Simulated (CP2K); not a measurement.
**CHF3 (trifluoromethane) at B3LYP/6-31G(d) (spherical functions)**

What is the energy change on altering one bond length of CHF3 (trifluoromethane) at B3LYP/6-31G* (spherical functions)? 

Program for the calculation: CP2K 2026.2.

1 further run of the same task is left out (it didn't finish).

**Measured values to compare with.**

From NIST CCCBDB, for the gas: dipole moment 1.65 D.

The results are compared with them further down.

## (1) The molecule

CHF3 has 5 atoms, charge 0, and is taken as a singlet. SMILES: `FC(F)F`. The coordinates come from a PBE0-D4/def2-TZVP relaxation.

Bond lengths: F1–C2 1.331 Å, C2–F3 1.331 Å, C2–F4 1.331 Å, C2–H5 1.093 Å. Angles: F1–C2–F3 108.5°, F1–C2–F4 108.5°, F3–C2–F4 108.5°, F1–C2–H5 110.4°, F3–C2–H5 110.4°, F4–C2–H5 110.4°.

## (2) A single-point energy at B3LYP/6-31G(d) (spherical functions)

File run.inp:

```
&GLOBAL
  PROJECT_NAME run
  RUN_TYPE ENERGY
  PRINT_LEVEL MEDIUM
&END GLOBAL

&FORCE_EVAL
  METHOD Quickstep
  &DFT
    BASIS_SET_FILE_NAME ./6_31gs.basis
    POTENTIAL_FILE_NAME POTENTIAL
    &QS
      METHOD GAPW
      EPS_DEFAULT 1.0E-10
    &END QS
    &MGRID
      CUTOFF 280
      REL_CUTOFF 50
      NGRIDS 4
    &END MGRID
    &POISSON
      PERIODIC NONE
      POISSON_SOLVER WAVELET
    &END POISSON
    &SCF
      SCF_GUESS ATOMIC
      EPS_SCF 1.0E-06
      MAX_SCF 40
      &OT
        MINIMIZER DIIS
        PRECONDITIONER FULL_ALL
      &END OT
      &OUTER_SCF
        EPS_SCF 1.0E-06
        MAX_SCF 8
      &END OUTER_SCF
    &END SCF
    &XC
      &XC_FUNCTIONAL
        &HYB_GGA_XC_B3LYP
        &END HYB_GGA_XC_B3LYP
      &END XC_FUNCTIONAL
      &HF
        FRACTION 0.2
        &SCREENING
          EPS_SCHWARZ 1.0E-10
        &END SCREENING
        &MEMORY
          MAX_MEMORY 1050
        &END MEMORY
      &END HF
    &END XC
    &PRINT
      &MOMENTS
        PERIODIC F
        REFERENCE COM
        MAX_MOMENT 1
      &END MOMENTS
      &MO_CUBES
        NLUMO 1
        NHOMO -1
        WRITE_CUBE F
      &END MO_CUBES
      &LOWDIN ON
      &END LOWDIN
      &HIRSHFELD OFF
      &END HIRSHFELD
    &END PRINT
  &END DFT
  &SUBSYS
    &CELL
      ABC 12.1 12.1 12.1
      PERIODIC NONE
    &END CELL
    &COORD
      SCALED T
      F    0.43338512   0.46000661   0.58837231
      C    0.49025702   0.49191240   0.49974669
      F    0.57520331   0.42330661   0.48616901
      F    0.42479669   0.48435455   0.41162769
      H    0.51958512   0.57669339   0.50999876
    &END COORD
    &KIND F
      BASIS_SET 6-31Gs
      POTENTIAL ALL
      LEBEDEV_GRID 194
      RADIAL_GRID 100
    &END KIND
    &KIND C
      BASIS_SET 6-31Gs
      POTENTIAL ALL
      LEBEDEV_GRID 194
      RADIAL_GRID 100
    &END KIND
    &KIND H
      BASIS_SET 6-31Gs
      POTENTIAL ALL
      LEBEDEV_GRID 194
      RADIAL_GRID 100
    &END KIND
  &END SUBSYS
&END FORCE_EVAL
```

Command:

```sh
OMP_NUM_THREADS=1 cp2k.psmp run.inp > run.out
```

Output:

```text
CP2K| version string:                                       CP2K version 2026.2
[...]
 GLOBAL| Method name                                                        CP2K
[...]
 GLOBAL| Run type                                                         ENERGY
[...]
 DFT| Spin restricted Kohn-Sham (RKS) calculation                            RKS
 DFT| Multiplicity                                                             1
[...]
 DFT| Charge                                                                   0
[...]
 FUNCTIONAL| HYB_GGA_XC_B3LYP:
[...]
 QS| Method:                                                                GAPW
[...]
 QS| Density cutoff [a.u.]:                                                140.0
[...]
 QS| Relative density cutoff [a.u.]:                                        25.0
[...]
                             - Atoms:                                          5
[...]
                             - Spherical basis functions:                     58
[...]
 Number of electrons:                                                         34
[...]
     1 OT DIIS     0.15E+00    3.4     0.27735371      -329.2560911932 -3.29E+02
[...]
    24 OT DIIS     0.15E+00    2.9     0.00000091      -338.2217559710 -1.04E-09
  *** SCF run converged in    24 steps ***
[...]
  Overlap energy of the core charge distribution:               0.00000088461857
  Self energy of the core charge distribution:               -344.21338963231517
  Core Hamiltonian energy:                                    -20.62159653754631
  Hartree energy:                                              71.34372660832317
  Exchange-correlation energy:                                -10.50733389300233
  Hartree-Fock Exchange energy:                                -7.15693473627670
[...]
                     Mulliken Population Analysis
 #  Atom  Element  Kind  Atomic population                           Net charge
       1     F        1          9.274558                             -0.274558
       2     C        2          5.291970                              0.708030
       3     F        1          9.274561                             -0.274561
       4     F        1          9.274570                             -0.274570
       5     H        3          0.884340                              0.115660
 # Total charge                             34.000000                 -0.000000
[...]
  Dipole moment [Debye]
    X=  0.4496814E+00 Y=  0.1299851E+01 Z=  0.1572647E+00  Total=      1.3843979
[...]
 HOMO - LUMO gap [eV] :   13.785193
 ENERGY| Total FORCE_EVAL ( QS ) energy [hartree]           -338.221755970986351
[...]
```

Wall time 56 s (1 thread of Arm Neoverse V1, shared host); peak memory 0.86 GiB.

## (3) The distorted shape at the same level

File molecule.xyz:

```xyz
5

F     -1.094483    -1.560688     0.930334
C     -0.406333    -1.174628    -0.142036
F      0.621517    -2.004758    -0.306326
F     -1.198403    -1.266078    -1.208276
H      0.374370     1.082210     0.130870
```

File run.inp:

```
&GLOBAL
  PROJECT_NAME run
  RUN_TYPE ENERGY
  PRINT_LEVEL MEDIUM
&END GLOBAL
&FORCE_EVAL
  METHOD QUICKSTEP
  &DFT
    BASIS_SET_FILE_NAME ./6_31gs.basis
    POTENTIAL_FILE_NAME POTENTIAL
    CHARGE 0
    MULTIPLICITY 1
    ! Quickstep
    &QS
      METHOD GAPW
      EPS_DEFAULT 1.0E-10
    &END QS
    &MGRID
      CUTOFF 280
      REL_CUTOFF 50
      NGRIDS 4
    &END MGRID
    &POISSON
      PERIODIC NONE
      POISSON_SOLVER WAVELET
    &END POISSON
    &SCF
      SCF_GUESS ATOMIC
      EPS_SCF 1.0E-07
      MAX_SCF 80
      ADDED_MOS 10
      &DIAGONALIZATION
        ALGORITHM STANDARD
      &END DIAGONALIZATION
      &MIXING
        METHOD DIRECT_P_MIXING
        ALPHA 0.4
      &END MIXING
    &END SCF
    ! exchange and correlation
    &XC
      &XC_FUNCTIONAL
        &HYB_GGA_XC_B3LYP
        &END HYB_GGA_XC_B3LYP
      &END XC_FUNCTIONAL
      &HF
        FRACTION 0.2
        &SCREENING
          EPS_SCHWARZ 1.0E-10
          SCREEN_ON_INITIAL_P F
        &END SCREENING
        &INTERACTION_POTENTIAL
          POTENTIAL_TYPE COULOMB
        &END INTERACTION_POTENTIAL
        &MEMORY
          MAX_MEMORY 1050
        &END MEMORY
      &END HF
    &END XC
    &PRINT
      &MOMENTS
        PERIODIC F
        REFERENCE COM
        MAX_MOMENT 1
      &END MOMENTS
      &MO ON
        ENERGIES T
        OCCUPATION_NUMBERS T
        NDIGITS 6
        &EACH
          QS_SCF 0
        &END EACH
        ADD_LAST NUMERIC
      &END MO
      &LOWDIN ON
      &END LOWDIN
      &HIRSHFELD OFF
      &END HIRSHFELD
    &END PRINT
  &END DFT
  ! atoms, cell and kinds
  &SUBSYS
    &CELL
      ABC [angstrom] 13.1 13.1 13.1
      PERIODIC NONE
    &END CELL
    &TOPOLOGY
      COORD_FILE_NAME molecule.xyz
      COORD_FILE_FORMAT XYZ
      &CENTER_COORDINATES
      &END CENTER_COORDINATES
    &END TOPOLOGY
    &KIND F
      BASIS_SET 6-31Gs
      POTENTIAL ALL
      LEBEDEV_GRID 194
      RADIAL_GRID 100
    &END KIND
    &KIND C
      BASIS_SET 6-31Gs
      POTENTIAL ALL
      LEBEDEV_GRID 194
      RADIAL_GRID 100
    &END KIND
    &KIND H
      BASIS_SET 6-31Gs
      POTENTIAL ALL
      LEBEDEV_GRID 194
      RADIAL_GRID 100
    &END KIND
  &END SUBSYS
&END FORCE_EVAL
```

Command:

```sh
OMP_NUM_THREADS=1 cp2k.psmp run.inp > run.out
```

Output:

```text
CP2K| version string:                                       CP2K version 2026.2
[...]
 GLOBAL| Method name                                                        CP2K
[...]
 GLOBAL| Run type                                                         ENERGY
[...]
 DFT| Spin restricted Kohn-Sham (RKS) calculation                            RKS
 DFT| Multiplicity                                                             1
[...]
 DFT| Charge                                                                   0
[...]
 FUNCTIONAL| HYB_GGA_XC_B3LYP:
[...]
 QS| Method:                                                                GAPW
[...]
 QS| Density cutoff [a.u.]:                                                140.0
[...]
 QS| Relative density cutoff [a.u.]:                                        25.0
[...]
                             - Atoms:                                          5
[...]
                             - Spherical basis functions:                     58
[...]
 Number of electrons:                                                         34
[...]
     1 P_Mix/Diag. 0.40E+00    5.9     0.48655886      -338.5525866517 -3.39E+02
[...]
    18 DIIS/Diag.  0.13E-06    2.7     0.00000003      -338.0473180614 -1.14E-13
  *** SCF run converged in    18 steps ***
[...]
  Overlap energy of the core charge distribution:               0.00000006325912
  Self energy of the core charge distribution:               -344.21338963231517
  Core Hamiltonian energy:                                    -21.15229634877274
  Hartree energy:                                              71.89994176404095
  Exchange-correlation energy:                                -10.34269339360938
  Hartree-Fock Exchange energy:                                -7.09290713630126
[...]
                     Mulliken Population Analysis
 #  Atom  Element  Kind  Atomic population                           Net charge
       1     F        1          9.229538                             -0.229538
       2     C        2          5.248469                              0.751531
       3     F        1          9.229542                             -0.229542
       4     F        1          9.229549                             -0.229549
       5     H        3          1.062902                             -0.062902
 # Total charge                             34.000000                 -0.000000
[...]
  Dipole moment [Debye]
    X= -0.8401417E-01 Y= -0.2429036E+00 Z= -0.2932029E-01  Total=      0.2586894
 ENERGY| Total FORCE_EVAL ( QS ) energy [hartree]           -338.047318061449062
[...]
```

Run time: 62 s. Hardware: 1 thread of Arm Neoverse V1, shared host; peak memory 0.97 GiB.

## (4) Summary of results

At B3LYP/6-31G* (spherical functions):

| quantity | value |
| --- | --- |
| first shape: total energy | -338.22176 Eh |
| first shape: dipole moment | 1.38 D |
| first shape: HOMO energy | -10.54 eV |
| first shape: LUMO energy | 3.24 eV |
| first shape: HOMO–LUMO gap | 13.79 eV |
| distorted shape: total energy | -338.04732 Eh |
| distorted shape: dipole moment | 0.26 D |
| distorted shape: HOMO energy | -7.66 eV |
| distorted shape: LUMO energy | -3.97 eV |
| distorted shape: HOMO–LUMO gap | 3.68 eV |
| energy change with the C2–H5 bond stretched from 1.093 to 2.404 Å | 4.747 eV |

What this shows: One bond (distorted shape) is far stretched, which a spin-restricted single reference describes badly; a broken-symmetry solution may lie lower. With the C2–H5 bond stretched from 1.093 to 2.404 Å the energy rises by 4.75 eV (109 kcal/mol). The first shape isn't relaxed at this level, so the change isn't measured from a minimum. A restricted reference can't describe the breaking bond well at this length. Experiment gives 1.65 D for the dipole moment (NIST CCCBDB), so the computed value is 0.27 D (16 %) too low.
